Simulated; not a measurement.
System: zinc-blende MgTe (metastable phase). Method: r²SCANh (PAW).

Run with plane-wave cutoff 520 eV, 8×8×8 k mesh, Fermi–Dirac smearing 0.01 eV, scalar-relativistic PAW data made under PBE.

Response to compression and expansion:

```tsv
V (Å³/atom)	P (GPa)	direct gap at Γ (eV)
31.953	2.16	3.855
32.793	1.01	3.723
33.531	0.11	3.611
34.475	-0.90	3.475
35.316	-1.69	3.359
```

A straight line through the gaps at Γ against ln V gives a volume deformation potential dE_g(Γ)/d ln V of -5.0 eV: the gap at Γ widens under compression.

Measured, for comparison: band gap 3.67 eV (2 K, zero-point motion not removed; as tabulated in arXiv:1206.3780).

Spin–orbit coupling is not included; with these elements it can move the gap by several tenths of an eV or more.
